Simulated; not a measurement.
# AlNH4 (triplet): CAM-B3LYP, wB97M-V, B2PLYP, RPA-PBE over vertical spin and charge gaps and displaced geometries, cc-pVDZ, part 3 of 3

Gaussian basis; cc-pVDZ, all electrons in the functionals, frozen cores in the correlation of double hybrids and RPA. The steps go on from the part before.

**17. B2PLYP, displaced geometry v1**

Input file in.yaml:

```yaml
crystal:
  periodic: [false, false, false]
  atoms:
    - {symbol: Al, position_ang: [0.003413, 0.004942, 0.726314]}
    - {symbol: N, position_ang: [0.002580, -0.011200, -1.188211]}
    - {symbol: H, position_ang: [0.050544, -1.683068, 0.345617]}
    - {symbol: H, position_ang: [-0.052233, 1.716474, 0.375420]}
    - {symbol: H, position_ang: [-0.920952, 0.001475, -1.844559]}
    - {symbol: H, position_ang: [0.795428, -0.011544, -1.807376]}
basis:
  gaussian: {orbitals: cc-pVDZ}
magnetization: {spin_polarized: true, initial_magnetization: 2}
hamiltonian: {xc: {name: B2PLYP}}
correlation: {electrons: outside_noble_gas}
```

Command:

```bash
$ dft run in.yaml --threads 1 --pin off --events-out ev --progress --plain --max-ram 2393MiB
```

Output (excerpt; [...] marks lines left out):

```text
Functional definition: B2PLYP
  name "B2PLYP"
  cite "Grimme, J. Chem. Phys. 124, 034108 (2006) doi:10.1063/1.2148954"
  cite "Becke, Phys. Rev. A 38, 3098 (1988) doi:10.1103/PhysRevA.38.3098"
  cite "Lee, Yang & Parr, Phys. Rev. B 37, 785 (1988) doi:10.1103/PhysRevB.37.785"
[...]
489 factors; integrals over basis functions are off by at most 1.4e-3 eV
[...]
mean field -8140.61146830 eV, -299.1619535555 hartree, gradient 3.8e-6 eV, S^2 2.022652; 2 other end points of the search recorded, 0 dependent functions left out
6 core orbitals not correlated: weight in the atoms' cores, before any rotation towards them, 1.000 or more for the frozen orbitals, at most 0.000 for the correlated occupied ones
reference -8140.61160488 eV, -299.1619585746 hartree; 7, 5 occupied and 39, 41 virtual orbitals, 489 factors
second order -7.67077152 eV of doubles, -0.00000000 eV of singles
Total energy: -8142.68271319 eV, -299.2380704012 hartree
```

Run time: 3 s. Hardware: 1 thread of Arm Neoverse V1, shared host.

From the report: ⟨S²⟩ of the determinant 2.023 (pure triplet: 2.00).

From charge 0, triplet: +0.202 eV.

**18. B2PLYP, displaced geometry v2**

Input file in.yaml:

```yaml
crystal:
  periodic: [false, false, false]
  atoms:
    - {symbol: Al, position_ang: [0.055243, 0.003664, 0.717604]}
    - {symbol: N, position_ang: [-0.109632, 0.012038, -1.174174]}
    - {symbol: H, position_ang: [-0.033011, -1.751564, 0.394087]}
    - {symbol: H, position_ang: [0.050097, 1.655522, 0.412301]}
    - {symbol: H, position_ang: [-0.879296, -0.094789, -1.859072]}
    - {symbol: H, position_ang: [0.906904, -0.074526, -1.840106]}
basis:
  gaussian: {orbitals: cc-pVDZ}
magnetization: {spin_polarized: true, initial_magnetization: 2}
hamiltonian: {xc: {name: B2PLYP}}
correlation: {electrons: outside_noble_gas}
```

The command is unchanged.

Output (excerpt; [...] marks lines left out):

```text
Functional definition: B2PLYP
  name "B2PLYP"
  cite "Grimme, J. Chem. Phys. 124, 034108 (2006) doi:10.1063/1.2148954"
  cite "Becke, Phys. Rev. A 38, 3098 (1988) doi:10.1103/PhysRevA.38.3098"
  cite "Lee, Yang & Parr, Phys. Rev. B 37, 785 (1988) doi:10.1103/PhysRevB.37.785"
[...]
490 factors; integrals over basis functions are off by at most 1.2e-3 eV
[...]
mean field -8140.22406142 eV, -299.1477166150 hartree, gradient 5.2e-6 eV, S^2 2.024514; 2 other end points of the search recorded, 0 dependent functions left out
6 core orbitals not correlated: weight in the atoms' cores, before any rotation towards them, 1.000 or more for the frozen orbitals, at most 0.000 for the correlated occupied ones
reference -8140.22419955 eV, -299.1477216915 hartree; 7, 5 occupied and 39, 41 virtual orbitals, 490 factors
second order -7.81378001 eV of doubles, -0.00000000 eV of singles
Total energy: -8142.33392016 eV, -299.2252524936 hartree
```

Run time: 3.1 s. Hardware: 1 thread of Arm Neoverse V1, shared host.

From the report: ⟨S²⟩ of the determinant 2.025 (pure triplet: 2.00).

From charge 0, triplet: +0.551 eV.

**19. RPA-PBE, charge 0, triplet**

Input file in.yaml:

```yaml
crystal:
  periodic: [false, false, false]
  atoms:
    - {symbol: Al, position_ang: [0.000000, 0.000000, 0.718558]}
    - {symbol: N, position_ang: [0.000000, 0.000000, -1.184814]}
    - {symbol: H, position_ang: [0.000000, -1.731178, 0.391627]}
    - {symbol: H, position_ang: [0.000000, 1.731178, 0.391627]}
    - {symbol: H, position_ang: [-0.826335, 0.000000, -1.776862]}
    - {symbol: H, position_ang: [0.826335, 0.000000, -1.776862]}
basis:
  gaussian: {orbitals: cc-pVDZ}
magnetization: {spin_polarized: true, initial_magnetization: 2}
hamiltonian: {xc: {name: PBE}}
correlation: {method: rpa, electrons: outside_noble_gas}
```

The command is unchanged.

Output (excerpt; [...] marks lines left out):

```text
Functional definition: PBE
  name "PBE"
  cite "Perdew, Burke & Ernzerhof, Phys. Rev. Lett. 77, 3865 (1996) doi:10.1103/PhysRevLett.77.3865"
  parent pbe
[...]
490 factors; integrals over basis functions are off by at most 1.1e-3 eV
[...]
mean field -8142.35743839 eV, -299.2261167728 hartree, gradient 1.8e-6 eV, S^2 2.007247; 8 other end points of the search recorded, 0 dependent functions left out
6 core orbitals not correlated: weight in the atoms' cores, before any rotation towards them, 1.000 or more for the frozen orbitals, at most 0.000 for the correlated occupied ones
reference -8123.32623058 eV, -298.5267327857 hartree; 7, 5 occupied and 39, 41 virtual orbitals, 490 factors
Total energy: -8135.29715167 eV, -298.9666560213 hartree
```

Run time: 9 s. Hardware: 1 thread of Arm Neoverse V1, shared host.

From the report: ⟨S²⟩ of the determinant 2.007 (pure triplet: 2.00).

**20. RPA-PBE, charge 0, singlet**

in.yaml, as its differences from that of step 19:

```diff
@@ -11,3 +11,3 @@
   gaussian: {orbitals: cc-pVDZ}
-magnetization: {spin_polarized: true, initial_magnetization: 2}
+magnetization: {spin_polarized: true, initial_magnetization: 0}
 hamiltonian: {xc: {name: PBE}}
```

The command is unchanged.

Output (excerpt; [...] marks lines left out):

```text
Functional definition: PBE
  name "PBE"
  cite "Perdew, Burke & Ernzerhof, Phys. Rev. Lett. 77, 3865 (1996) doi:10.1103/PhysRevLett.77.3865"
  parent pbe
[...]
490 factors; integrals over basis functions are off by at most 1.1e-3 eV
[...]
mean field -8143.24575009 eV, -299.2587616254 hartree, gradient 1.6e-6 eV, S^2 0.242719; 18 other end points of the search recorded, 0 dependent functions left out
6 core orbitals not correlated: weight in the atoms' cores, before any rotation towards them, 1.000 or more for the frozen orbitals, at most 0.000 for the correlated occupied ones
reference -8123.76438289 eV, -298.5428345860 hartree; 6, 6 occupied and 40, 40 virtual orbitals, 490 factors
Total energy: -8136.15706779 eV, -298.9982573559 hartree
```

Wall time 17 s (1 thread of Arm Neoverse V1, shared host).

From the report: ⟨S²⟩ of the determinant 0.243 (pure singlet: 0.00).

From charge 0, triplet: -0.860 eV.

**21. RPA-PBE, charge 0, quintet**

in.yaml, as its differences from that of step 20:

```diff
@@ -11,3 +11,3 @@
   gaussian: {orbitals: cc-pVDZ}
-magnetization: {spin_polarized: true, initial_magnetization: 0}
+magnetization: {spin_polarized: true, initial_magnetization: 4}
 hamiltonian: {xc: {name: PBE}}
```

Launched as before.

Output (excerpt; [...] marks lines left out):

```text
Functional definition: PBE
  name "PBE"
  cite "Perdew, Burke & Ernzerhof, Phys. Rev. Lett. 77, 3865 (1996) doi:10.1103/PhysRevLett.77.3865"
  parent pbe
[...]
490 factors; integrals over basis functions are off by at most 1.1e-3 eV
[...]
mean field -8138.59485010 eV, -299.0878442036 hartree, gradient 5.5e-6 eV, S^2 6.005376; 7 other end points of the search recorded, 0 dependent functions left out
6 core orbitals not correlated: weight in the atoms' cores, before any rotation towards them, 1.000 or more for the frozen orbitals, at most 0.000 for the correlated occupied ones
reference -8120.03993954 eV, -298.4059638174 hartree; 8, 4 occupied and 38, 42 virtual orbitals, 490 factors
Total energy: -8131.50430923 eV, -298.8272716327 hartree
```

It took 6.5 s on 1 thread of Arm Neoverse V1, shared host.

From the report: ⟨S²⟩ of the determinant 6.005 (pure quintet: 6.00).

From charge 0, triplet: +3.793 eV.

**22. RPA-PBE, charge 1, doublet**

in.yaml, as its differences from that of step 21:

```diff
@@ -11,3 +11,4 @@
   gaussian: {orbitals: cc-pVDZ}
-magnetization: {spin_polarized: true, initial_magnetization: 4}
+total_charge: 1
+magnetization: {spin_polarized: true, initial_magnetization: 1}
 hamiltonian: {xc: {name: PBE}}
```

The command is unchanged.

Output (excerpt; [...] marks lines left out):

```text
Functional definition: PBE
  name "PBE"
  cite "Perdew, Burke & Ernzerhof, Phys. Rev. Lett. 77, 3865 (1996) doi:10.1103/PhysRevLett.77.3865"
  parent pbe
[...]
490 factors; integrals over basis functions are off by at most 1.1e-3 eV
[...]
mean field -8136.29243139 eV, -299.0032318765 hartree, gradient 9.3e-7 eV, S^2 0.755991; 0 other end points of the search recorded, 0 dependent functions left out
6 core orbitals not correlated: weight in the atoms' cores, before any rotation towards them, 1.000 or more for the frozen orbitals, at most 0.000 for the correlated occupied ones
reference -8117.95222663 eV, -298.3292417832 hartree; 6, 5 occupied and 40, 41 virtual orbitals, 490 factors
Total energy: -8129.20599883 eV, -298.7428102833 hartree
```

It took 2.3 s on 1 thread of Arm Neoverse V1, shared host.

From the report: ⟨S²⟩ of the determinant 0.756 (pure doublet: 0.75).

From charge 0, triplet: +6.091 eV.

**23. RPA-PBE, charge 1, quartet**

in.yaml, as its differences from that of step 22:

```diff
@@ -12,3 +12,3 @@
 total_charge: 1
-magnetization: {spin_polarized: true, initial_magnetization: 1}
+magnetization: {spin_polarized: true, initial_magnetization: 3}
 hamiltonian: {xc: {name: PBE}}
```

The command is unchanged.

Output (excerpt; [...] marks lines left out):

```text
Functional definition: PBE
  name "PBE"
  cite "Perdew, Burke & Ernzerhof, Phys. Rev. Lett. 77, 3865 (1996) doi:10.1103/PhysRevLett.77.3865"
  parent pbe
[...]
490 factors; integrals over basis functions are off by at most 1.1e-3 eV
[...]
mean field -8132.73271339 eV, -298.8724146527 hartree, gradient 4.4e-6 eV, S^2 3.758508; 8 other end points of the search recorded, 0 dependent functions left out
6 core orbitals not correlated: weight in the atoms' cores, before any rotation towards them, 1.000 or more for the frozen orbitals, at most 0.000 for the correlated occupied ones
reference -8114.63478437 eV, -298.2073280285 hartree; 7, 4 occupied and 39, 42 virtual orbitals, 490 factors
Total energy: -8125.68506057 eV, -298.6134181888 hartree
```

Run time: 7 s. Hardware: 1 thread of Arm Neoverse V1, shared host.

From the report: ⟨S²⟩ of the determinant 3.759 (pure quartet: 3.75).

From charge 0, triplet: +9.612 eV.

**24. RPA-PBE, displaced geometry v1**

Input file in.yaml:

```yaml
crystal:
  periodic: [false, false, false]
  atoms:
    - {symbol: Al, position_ang: [0.003413, 0.004942, 0.726314]}
    - {symbol: N, position_ang: [0.002580, -0.011200, -1.188211]}
    - {symbol: H, position_ang: [0.050544, -1.683068, 0.345617]}
    - {symbol: H, position_ang: [-0.052233, 1.716474, 0.375420]}
    - {symbol: H, position_ang: [-0.920952, 0.001475, -1.844559]}
    - {symbol: H, position_ang: [0.795428, -0.011544, -1.807376]}
basis:
  gaussian: {orbitals: cc-pVDZ}
magnetization: {spin_polarized: true, initial_magnetization: 2}
hamiltonian: {xc: {name: PBE}}
correlation: {method: rpa, electrons: outside_noble_gas}
```

The command is unchanged.

Output (excerpt; [...] marks lines left out):

```text
Functional definition: PBE
  name "PBE"
  cite "Perdew, Burke & Ernzerhof, Phys. Rev. Lett. 77, 3865 (1996) doi:10.1103/PhysRevLett.77.3865"
  parent pbe
[...]
489 factors; integrals over basis functions are off by at most 1.4e-3 eV
[...]
mean field -8142.17699738 eV, -299.2194856879 hartree, gradient 4.2e-6 eV, S^2 2.007195; 5 other end points of the search recorded, 0 dependent functions left out
6 core orbitals not correlated: weight in the atoms' cores, before any rotation towards them, 1.000 or more for the frozen orbitals, at most 0.000 for the correlated occupied ones
reference -8123.06057264 eV, -298.5169700364 hartree; 7, 5 occupied and 39, 41 virtual orbitals, 489 factors
Total energy: -8135.12650094 eV, -298.9603847227 hartree
```

It took 4.5 s on 1 thread of Arm Neoverse V1, shared host.

From the report: ⟨S²⟩ of the determinant 2.007 (pure triplet: 2.00).

From charge 0, triplet: +0.171 eV.

**25. RPA-PBE, displaced geometry v2**

Input file in.yaml:

```yaml
crystal:
  periodic: [false, false, false]
  atoms:
    - {symbol: Al, position_ang: [0.055243, 0.003664, 0.717604]}
    - {symbol: N, position_ang: [-0.109632, 0.012038, -1.174174]}
    - {symbol: H, position_ang: [-0.033011, -1.751564, 0.394087]}
    - {symbol: H, position_ang: [0.050097, 1.655522, 0.412301]}
    - {symbol: H, position_ang: [-0.879296, -0.094789, -1.859072]}
    - {symbol: H, position_ang: [0.906904, -0.074526, -1.840106]}
basis:
  gaussian: {orbitals: cc-pVDZ}
magnetization: {spin_polarized: true, initial_magnetization: 2}
hamiltonian: {xc: {name: PBE}}
correlation: {method: rpa, electrons: outside_noble_gas}
```

Same command.

Output (excerpt; [...] marks lines left out):

```text
Functional definition: PBE
  name "PBE"
  cite "Perdew, Burke & Ernzerhof, Phys. Rev. Lett. 77, 3865 (1996) doi:10.1103/PhysRevLett.77.3865"
  parent pbe
[...]
490 factors; integrals over basis functions are off by at most 1.2e-3 eV
[...]
mean field -8141.87151925 eV, -299.2082595735 hartree, gradient 8.1e-6 eV, S^2 2.007635; 6 other end points of the search recorded, 0 dependent functions left out
6 core orbitals not correlated: weight in the atoms' cores, before any rotation towards them, 1.000 or more for the frozen orbitals, at most 0.000 for the correlated occupied ones
reference -8122.60585168 eV, -298.5002593492 hartree; 7, 5 occupied and 39, 41 virtual orbitals, 490 factors
Total energy: -8134.82704855 eV, -298.9493800503 hartree
```

It took 4.7 s on 1 thread of Arm Neoverse V1, shared host.

From the report: ⟨S²⟩ of the determinant 2.008 (pure triplet: 2.00).

From charge 0, triplet: +0.470 eV.

**26. Against the wave-function levels**

The yardstick is UCCSDT(Q), where the cluster series has nearly closed. It comes from earlier runs at the same points. Energies in eV, counted from charge 0, triplet; blanks weren't run or aren't comparable.

| level | triplet to singlet | triplet to quintet | ionisation to the doublet cation | ionisation to the quartet cation | displacement v1 | displacement v2 |
| --- | --- | --- | --- | --- | --- | --- |
| UCCSDT(Q) | -1.073 | 3.766 | 5.703 | 9.545 | 0.174 | 0.508 |
| CAM-B3LYP | -0.957 |  |  |  | 0.204 |  |
| wB97M-V | -1.176 | 4.316 | 5.841 | 9.850 | 0.204 | 0.562 |
| B2PLYP | -0.974 | 3.929 | 5.883 | 9.588 | 0.202 | 0.551 |
| RPA-PBE | -0.860 | 3.793 | 6.091 | 9.612 | 0.171 | 0.470 |

Largest miss and mean time a point (UCCSDT(Q) took 98 s a point; shared hosts):

| level | largest miss (eV) | where | time a point |
| --- | --- | --- | --- |
| CAM-B3LYP | +0.116 | triplet to singlet | 3.1 s |
| wB97M-V | +0.550 | triplet to quintet | 11 s |
| B2PLYP | +0.180 | ionisation to the doublet cation | 4.4 s |
| RPA-PBE | +0.388 | ionisation to the doublet cation | 7.3 s |

**27. Results**

What follows sums up all 3 parts.

| quantity | value |
| --- | --- |
| triplet to singlet, UCCSDT(Q) | -1.073 eV |
| triplet to quintet, UCCSDT(Q) | 3.766 eV |
| ionisation to the doublet cation, UCCSDT(Q) | 5.703 eV |
| ionisation to the quartet cation, UCCSDT(Q) | 9.545 eV |
| displacement v1, UCCSDT(Q) | 0.174 eV |
| displacement v2, UCCSDT(Q) | 0.508 eV |
| largest miss, CAM-B3LYP | +0.116 eV (triplet to singlet) |
| largest miss, wB97M-V | +0.550 eV (triplet to quintet) |
| largest miss, B2PLYP | +0.180 eV (ionisation to the doublet cation) |
| largest miss, RPA-PBE | +0.388 eV (ionisation to the doublet cation) |

**Reading.** Misses are known at 6 of 6 points at best, and only functionals with that many are ranked. Of the functionals, B2PLYP keep the smallest largest miss at the points compared (at most 0.180 eV) and wB97M-V strays most (0.550 eV, at triplet to quintet). Functionals and the yardstick converge differently with the basis, so part of each miss in cc-pVDZ is the basis.
